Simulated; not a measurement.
# AlSiH5 (singlet): one geometry, many settings at distance Al1–H4 along a hydrogen transfer = 1.714 Å, part 2 of 2

Gaussian basis; the settings change from run to run.

## 8. CCSD(T) on UHF/6-31G*

in.yaml

```yaml
crystal:
  periodic: [false, false, false]
  atoms:
    - {symbol: Al, position_ang: [-1.986813, 0.029322, 0.000000]}
    - {symbol: H, position_ang: [-2.779737, 1.402706, 0.000000]}
    - {symbol: H, position_ang: [-2.779737, -1.344062, 0.000000]}
    - {symbol: H, position_ang: [-0.272813, 0.029322, 0.000000]}
    - {symbol: Si, position_ang: [1.935187, 0.029322, 0.000000]}
    - {symbol: H, position_ang: [2.547367, -0.844962, 1.090012]}
    - {symbol: H, position_ang: [2.547367, -0.844962, -1.090012]}
basis:
  gaussian: {orbitals: "6-31G*"}
magnetization: {spin_polarized: true, initial_magnetization: 0}
correlation: {method: ccsd_t, electrons: valence}
scf: {lower_state_search: light}
output: {forces: true}
```

Started as:

```console
> dft run in.yaml --threads 1 --pin off --events-out ev --progress --plain --max-ram 2393MiB
```

Log:

```text
Functional definition: HF
  name "HF"
  cite "Fock, Z. Phys. 61, 126 (1930) doi:10.1007/BF01340294"
  parent pbe
  exchange = exact_x
  correlation = 0
490 factors; integrals over basis functions are off by at most 6.8e-4 eV
mean field evaluation 1: about -14519.1975 eV, gradient 7.8e0 eV
mean field evaluation 2: about -14519.2202 eV, gradient 7.8e0 eV
mean field evaluation 4: about -14520.0916 eV, gradient 4.3e-1 eV
mean field evaluation 8: about -14520.0954 eV, gradient 2.1e-4 eV
mean field evaluation 16: about -14520.1172 eV, gradient 1.4e-2 eV
mean field evaluation 32: about -14520.0954 eV, gradient 5.9e-4 eV
mean field evaluation 64: about -14518.5356 eV, gradient 8.5e-3 eV
mean field evaluation 96: about -14517.0345 eV, gradient 2.7e-2 eV
mean field evaluation 128: about -14518.5336 eV, gradient 3.7e-1 eV
mean field evaluation 160: about -14515.3685 eV, gradient 9.8e0 eV
mean field evaluation 192: about -14517.0346 eV, gradient 5.1e-4 eV
mean field -14520.11718851 eV, -533.6044645887 hartree, gradient 2.9e-6 eV, S^2 0.213364; 6 other end points of the search recorded, 0 dependent functions left out
determinant -14520.11718851 eV, -533.6044645887 hartree, with singles and doubles -14524.66759863 eV, -533.7716890763 hartree
determinant -14518.53559989 eV, -533.5463422790 hartree, with singles and doubles -14522.99099023 eV, -533.7100748543 hartree
determinant -14517.03459024 eV, -533.4911811920 hartree, with singles and doubles -14521.48596562 eV, -533.6547662198 hartree
determinant -14520.09538280 eV, -533.6036632437 hartree, with singles and doubles -14524.68350586 eV, -533.7722736564 hartree
determinant -14520.11718851 eV, -533.6044645887 hartree, with singles and doubles -14524.67765147 eV, -533.7720585114 hartree
determinant -14520.09538280 eV, -533.6036632437 hartree, with singles and doubles -14524.68334050 eV, -533.7722675793 hartree
10 core orbitals not correlated: weight in the atoms' cores, before any rotation towards them, 1.000 or more for the frozen orbitals, at most 0.000 for the correlated occupied ones
reference -14520.09538280 eV, -533.6036632437 hartree; 6, 6 occupied and 32, 32 virtual orbitals, 490 factors
second order -3.42252844 eV of doubles, -0.00000000 eV of singles
cycle   1  -4.58795595 eV  change    1.7e-6 eV  update   9.0e-7
perturbative correction -0.09638150 eV, -0.0035419550 hartree
the calculation of the forces begins
Total energy: -14524.77972025 eV, -533.7758094700 hartree
Atom 0 at    -1.986813     0.029322     0.000000 Å, force     0.870636    -0.112818    -0.000000 eV/Å
Atom 1 at    -2.779737     1.402706     0.000000 Å, force     0.028413     0.164050    -0.000000 eV/Å
Atom 2 at    -2.779737    -1.344062     0.000000 Å, force    -0.036395    -0.162746    -0.000000 eV/Å
Atom 3 at    -0.272813     0.029322     0.000000 Å, force    -1.074698    -0.251070    -0.000000 eV/Å
Atom 4 at     1.935187     0.029322     0.000000 Å, force     0.821957     0.964445    -0.000000 eV/Å
Atom 5 at     2.547367    -0.844962     1.090012 Å, force    -0.304957    -0.300930     0.186487 eV/Å
Atom 6 at     2.547367    -0.844962    -1.090012 Å, force    -0.304957    -0.300930    -0.186487 eV/Å
Dipole moment:    -0.347740    -0.067175     0.000000 e Å
```

Run time: 4.2 s. Hardware: 1 thread of AMD EPYC 9B14, shared host.

From the report: ⟨S²⟩ of the determinant 0.000 (pure singlet: 0.00); correlation -4.6843 eV; T1 0.016; largest double amplitude 0.09.

## 9. CCSD/6-31G*

in.yaml, as its differences from that of step 8:

```diff
@@ -13,4 +13,4 @@
 magnetization: {spin_polarized: true, initial_magnetization: 0}
-correlation: {method: ccsd_t, electrons: valence}
-scf: {lower_state_search: light}
+hamiltonian: {xc: {name: PBE0}}
+correlation: {method: ccsd, electrons: valence}
 output: {forces: true}
```

Same command.

Log:

```text
Functional definition: PBE0
  name "PBE0"
  cite "Adamo & Barone, J. Chem. Phys. 110, 6158 (1999) doi:10.1063/1.478522"
  cite "Perdew, Burke & Ernzerhof, Phys. Rev. Lett. 77, 3865 (1996) doi:10.1103/PhysRevLett.77.3865"
  parent pbe
  parameter a = 0.25
  parameter kappa = 0.804
  parameter beta = 0.06672455060314922
  exchange = (1 - a)*pbe_x(kappa = kappa, mu = beta*pi^2/3) + a*exact_x
  correlation = pbe_c(beta = beta)
490 factors; integrals over basis functions are off by at most 6.8e-4 eV
mean field evaluation 1: about -14544.3793 eV, gradient 7.1e0 eV
mean field evaluation 2: about -14544.4726 eV, gradient 6.9e0 eV
mean field evaluation 4: about -14544.8798 eV, gradient 6.6e-1 eV
mean field evaluation 8: about -14544.8855 eV, gradient 2.7e-3 eV
mean field evaluation 16: about -14544.8855 eV, gradient 1.1e-6 eV
mean field evaluation 32: about -14544.8815 eV, gradient 1.1e-1 eV
mean field -14544.88547720 eV, -534.5146824096 hartree, gradient 1.1e-6 eV, S^2 0.000000; 2 other end points of the search recorded, 0 dependent functions left out
10 core orbitals not correlated: weight in the atoms' cores, before any rotation towards them, 1.000 or more for the frozen orbitals, at most 0.000 for the correlated occupied ones
reference -14519.73882941 eV, -533.5905601485 hartree; 6, 6 occupied and 32, 32 virtual orbitals, 490 factors
second order -3.65293354 eV of doubles, -0.19691780 eV of singles
cycle   1  -4.52773770 eV  change   -6.8e-1 eV  update   7.2e-2
cycle   2  -4.82274713 eV  change   -3.0e-1 eV  update   2.9e-2
cycle   3  -4.85321362 eV  change   -3.0e-2 eV  update   9.5e-3
cycle   4  -4.85471985 eV  change   -1.5e-3 eV  update   4.4e-3
cycle   5  -4.85499037 eV  change   -2.7e-4 eV  update   1.5e-3
cycle   6  -4.85497786 eV  change    1.3e-5 eV  update   6.6e-4
cycle   7  -4.85490761 eV  change    7.0e-5 eV  update   2.3e-4
cycle   8  -4.85495689 eV  change   -4.9e-5 eV  update   9.7e-5
cycle   9  -4.85496875 eV  change   -1.2e-5 eV  update   5.3e-5
cycle  10  -4.85495086 eV  change    1.8e-5 eV  update   3.0e-5
cycle  11  -4.85495066 eV  change    2.1e-7 eV  update   1.6e-5
cycle  12  -4.85495173 eV  change   -1.1e-6 eV  update   7.5e-6
cycle  13  -4.85495573 eV  change   -4.0e-6 eV  update   2.7e-6
cycle  14  -4.85495635 eV  change   -6.1e-7 eV  update   8.7e-7
cycle  15  -4.85495619 eV  change    1.5e-7 eV  update   3.7e-7
cycle  16  -4.85495610 eV  change    9.7e-8 eV  update   1.5e-7
the calculation of the forces begins
Total energy: -14524.59378551 eV, -533.7689764943 hartree
Atom 0 at    -1.986813     0.029322     0.000000 Å, force     0.882373    -0.109269     0.000000 eV/Å
Atom 1 at    -2.779737     1.402706     0.000000 Å, force     0.034581     0.152791     0.000000 eV/Å
Atom 2 at    -2.779737    -1.344062     0.000000 Å, force    -0.028650    -0.152262    -0.000000 eV/Å
Atom 3 at    -0.272813     0.029322     0.000000 Å, force    -1.141576    -0.260376     0.000000 eV/Å
Atom 4 at     1.935187     0.029322     0.000000 Å, force     0.887749     0.956222     0.000000 eV/Å
Atom 5 at     2.547367    -0.844962     1.090012 Å, force    -0.317239    -0.293553     0.170082 eV/Å
Atom 6 at     2.547367    -0.844962    -1.090012 Å, force    -0.317239    -0.293553    -0.170082 eV/Å
Dipole moment:    -0.346853    -0.068432     0.000000 e Å
```

It took 5.5 s on 1 thread of AMD EPYC 9B14, shared host.

From the report: ⟨S²⟩ of the determinant 0.000 (pure singlet: 0.00); correlation -4.8550 eV; T1 0.016; largest double amplitude 0.09. The orbitals are Kohn-Sham ones, so correlation energy and T1 don't compare with those on Hartree-Fock orbitals.

## 10. The runs in one table

```tsv
level	correlated	functions	energy (eV)	time
CCSDT(Q)/6-31G* (on r2SCAN orbitals)	outside noble gas	48	-14524.7421	7.5 s
MP2 on RHF/cc-pVDZ	all	61	-14526.0096	0.36 s
CCSD on RHF/6-31G*	outside noble gas	48	-14524.6833	0.78 s
CCSD on UHF/cc-pVDZ	outside noble gas	61	-14527.0718	12 s
CCSD(T)/6-31G* (on B3LYP orbitals)	all	48	-14525.2990	1.5 s
CCSD on RHF/6-31++G**	outside noble gas	76	-14525.8546	2.8 s
CCSD(T) on UHF/6-31G*	valence	48	-14524.7797	4.2 s
CCSD/6-31G* (on PBE0 orbitals)	valence	48	-14524.5938	5.5 s
```

## 11. What came out

What follows sums up all 2 parts.

| quantity | value |
| --- | --- |
| runs | 8 |
| quickest | MP2 on RHF/cc-pVDZ, 0.36 s |
| slowest | CCSD on UHF/cc-pVDZ, 12 s |

In words: Total energies in different bases, with other cores or another treatment of relativity can't be set against each other. CCSD on UHF/cc-pVDZ took 33 times as long as MP2 on RHF/cc-pVDZ; the jobs differ in more than the method.
